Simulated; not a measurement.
A calculation on fcc Ni returned lattice constant a 3.423 Å, magnetic moment 0.58 μB.

For reference: lattice constant a 3.508 Å (measured, static lattice: zero-point anharmonic expansion removed; as tabulated in Mejia-Rodriguez and Trickey (2018), arXiv:1807.09216).

### Question
Which level of theory produced these numbers?
A) PBE
B) LDA
C) r²SCAN-D4
D) PBE0

### Answer
B, LDA

The others give: PBE 3.519 Å, 0.64 μB; PBE0 3.511 Å, 0.93 μB; r²SCAN-D4 3.468 Å, 0.72 μB.

Unless a cell is named, each level is at its own relaxed cell (LDA 10.03, PBE 10.89, PBE0 10.82, r²SCAN-D4 10.43 Å³/atom).

Spin-polarised runs: PBE (parallel moments), PBE0 (parallel moments), r²SCAN-D4 (parallel moments), LDA (parallel moments).

The program's density-functional and Hartree–Fock values are scalar-relativistic unless marked +SOC, with PAW data made under PBE.
